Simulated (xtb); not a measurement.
xtb input (GFN1-xTB):

```bash
xtb mol.xyz --gfn 1 --sp --chrg -1 --uhf 0
```
mol.xyz:
```
8

C      1.14502538    -0.38142530     0.14741238
C      0.03204805     0.65710997     0.11064372
O     -1.23308689    -0.12617052    -0.21931843
H     -1.79541147     0.09447728     0.52177410
H      0.20752425     1.23918759    -0.81929277
H      2.11943237     0.13014009     0.16693320
H      1.09945895    -1.00981192     1.05044502
H      1.17125044    -1.09873694    -0.71364874
```

Output:

```
-----------------------------------------------------------
     |                   =====================                   |
     |                           x T B                           |
     |                   =====================                   |
     |                         S. Grimme                         |
     |          Mulliken Center for Theoretical Chemistry        |
     |                    University of Bonn                     |
      -----------------------------------------------------------

   xtb is free software: you can redistribute it and/or modify it under
   the terms of the GNU Lesser General Public License as published by
   the Free Software Foundation, either version 3 of the License, or
   (at your option) any later version.

   xtb is distributed in the hope that it will be useful,
   but WITHOUT ANY WARRANTY; without even the implied warranty of
   MERCHANTABILITY or FITNESS FOR A PARTICULAR PURPOSE.  See the
   GNU Lesser General Public License for more details.

   Cite this work as:
   * C. Bannwarth, E. Caldeweyher, S. Ehlert, A. Hansen, P. Pracht,
     J. Seibert, S. Spicher, S. Grimme, WIREs Comput. Mol. Sci., 2020, 11,
     e01493. DOI: 10.1002/wcms.1493

   for GFN2-xTB:
   * C. Bannwarth, S. Ehlert and S. Grimme., J. Chem. Theory Comput., 2019,
     15, 1652-1671. DOI: 10.1021/acs.jctc.8b01176
   for GFN1-xTB:
   * S. Grimme, C. Bannwarth, P. Shushkov, J. Chem. Theory Comput., 2017,
     13, 1989-2009. DOI: 10.1021/acs.jctc.7b00118
   for GFN0-xTB:
   * P. Pracht, E. Caldeweyher, S. Ehlert, S. Grimme, ChemRxiv, 2019, preprint.
     DOI: 10.26434/chemrxiv.8326202.v1
   for GFN-FF:
   * S. Spicher and S. Grimme, Angew. Chem. Int. Ed., 2020, 59, 15665-15673.
     DOI: 10.1002/anie.202004239

   for ALPB and GBSA implicit solvation:
   * S. Ehlert, M. Stahn, S. Spicher, S. Grimme, J. Chem. Theory Comput.,
     2021, 17, 4250-4261. DOI: 10.1021/acs.jctc.1c00471

   for ddCOSMO and CPCM-X implicit solvation:
   * M. Stahn, S. Ehlert, S. Grimme, J. Phys. Chem. A,
     2023, XX, XXXX-XXXX. DOI: 10.1021/acs.jpca.3c04382

   for DFT-D4:
   * E. Caldeweyher, C. Bannwarth and S. Grimme, J. Chem. Phys., 2017,
     147, 034112. DOI: 10.1063/1.4993215
   * E. Caldeweyher, S. Ehlert, A. Hansen, H. Neugebauer, S. Spicher,
     C. Bannwarth and S. Grimme, J. Chem. Phys., 2019, 150, 154122.
     DOI: 10.1063/1.5090222
   * E. Caldeweyher, J.-M. Mewes, S. Ehlert and S. Grimme, Phys. Chem. Chem. Phys.
     2020, 22, 8499-8512. DOI: 10.1039/D0CP00502A

   for sTDA-xTB:
   * S. Grimme and C. Bannwarth, J. Chem. Phys., 2016, 145, 054103.
     DOI: 10.1063/1.4959605

   in the mass-spec context:
   * V. Asgeirsson, C. Bauer and S. Grimme, Chem. Sci., 2017, 8, 4879.
[...]
        14                          0.1678393               4.5671
        15                          0.2046273               5.5682
       ...                                ...                  ...
        22                          0.6675081              18.1638
      -------------------------------------------------------------
                  HL-Gap            0.1679949 Eh            4.5714 eV
             Fermi-level            0.0198354 Eh            0.5397 eV

 SCC (total)                   0 d,  0 h,  0 min,  0.003 sec
 SCC setup                      ...        0 min,  0.000 sec (  2.367%)
 Dispersion                     ...        0 min,  0.000 sec (  1.271%)
 classical contributions        ...        0 min,  0.000 sec (  0.493%)
 integral evaluation            ...        0 min,  0.001 sec ( 22.500%)
 iterations                     ...        0 min,  0.001 sec ( 30.047%)
 molecular gradient             ...        0 min,  0.001 sec ( 40.313%)
 printout                       ...        0 min,  0.000 sec (  2.812%)

         :::::::::::::::::::::::::::::::::::::::::::::::::::::
         ::                     SUMMARY                     ::
         :::::::::::::::::::::::::::::::::::::::::::::::::::::
         :: total energy             -11.735118612810 Eh    ::
         :: gradient norm              0.023709460085 Eh/a0 ::
         :: HOMO-LUMO gap              4.571372910076 eV    ::
         ::.................................................::
         :: SCC energy               -11.826628340357 Eh    ::
         :: -> electrostatic           0.191445145527 Eh    ::
         :: repulsion energy           0.093022635494 Eh    ::
         :: dispersion energy         -0.001512907947 Eh    ::
         :: halogen bond corr.         0.000000000000 Eh    ::
         :: add. restraining           0.000000000000 Eh    ::
         :: total charge              -1.000000000000 e     ::
         :::::::::::::::::::::::::::::::::::::::::::::::::::::

           -------------------------------------------------
          |                Property Printout                |
           -------------------------------------------------

    * Orbital Energies and Occupations

         #    Occupation            Energy/Eh            Energy/eV
      -------------------------------------------------------------
         1        2.0000           -0.4777997             -13.0016
         2        2.0000           -0.3852826             -10.4841
         3        2.0000           -0.3384449              -9.2096
         4        2.0000           -0.2920723              -7.9477
         5        2.0000           -0.2861654              -7.7870
         6        2.0000           -0.2686270              -7.3097
         7        2.0000           -0.2481533              -6.7526
         8        2.0000           -0.2339701              -6.3667
         9        2.0000           -0.1701273              -4.6294
        10        2.0000           -0.0641620              -1.7459 (HOMO)
        11                          0.1038329               2.8254 (LUMO)
        12                          0.1379496               3.7538
        13                          0.1611862               4.3861
        14                          0.1678393               4.5671
        15                          0.2046273               5.5682
        16                          0.2799897               7.6189
        17                          0.4067871              11.0692
Note: The following floating-point exceptions are signalling: IEEE_DENORMAL
normal termination of xtb
        18                          0.4630491              12.6002
        19                          0.4918301              13.3834
        20                          0.5992149              16.3055
        21                          0.6554559              17.8359
        22                          0.6675081              18.1638
      -------------------------------------------------------------
                  HL-Gap            0.1679949 Eh            4.5714 eV
             Fermi-level            0.0198354 Eh            0.5397 eV

  Mulliken/CM5 charges         n(s)   n(p)   n(d)
     1C    -0.04121 -0.18092   1.001  3.041  0.000
     2C    -0.26630 -0.30976   1.198  3.068  0.000
     3O    -0.63851 -0.84128   1.721  4.918  0.000
     4H     0.22785  0.40261   0.772  0.000  0.000
     5H    -0.09404 -0.03420   1.094  0.000  0.000
     6H    -0.06834 -0.01796   1.068  0.000  0.000
     7H    -0.06831 -0.01693   1.068  0.000  0.000
     8H    -0.05113 -0.00155   1.051  0.000  0.000

Wiberg/Mayer (AO) data.
largest (>0.10) Wiberg bond orders for each atom

 ---------------------------------------------------------------------------
     #   Z sym  total        # sym  WBO       # sym  WBO       # sym  WBO
 ---------------------------------------------------------------------------
     1   6 C    3.961 --     2 C    1.008     6 H    0.985     7 H    0.985
                             8 H    0.971
     2   6 C    3.002 --     5 H    1.011     1 C    1.008     3 O    0.844
     3   8 O    1.840 --     4 H    0.942     2 C    0.844
     4   1 H    1.015 --     3 O    0.942
     5   1 H    1.044 --     2 C    1.011
     6   1 H    1.035 --     1 C    0.985
     7   1 H    1.051 --     1 C    0.985
     8   1 H    1.017 --     1 C    0.971
 ---------------------------------------------------------------------------

Topologies differ in total number of bonds
Writing topology from bond orders to xtbtopo.mol

 dipole moment from electron density (au)
     X       Y       Z
   0.1488  -0.4914   0.2082  total (Debye):    1.408

           -------------------------------------------------
          | TOTAL ENERGY              -11.735118612810 Eh   |
          | GRADIENT NORM               0.023709460085 Eh/α |
          | HOMO-LUMO GAP               4.571372910076 eV   |
           -------------------------------------------------

------------------------------------------------------------------------
------------------------------------------------------------------------
 total:
 SCF:
```
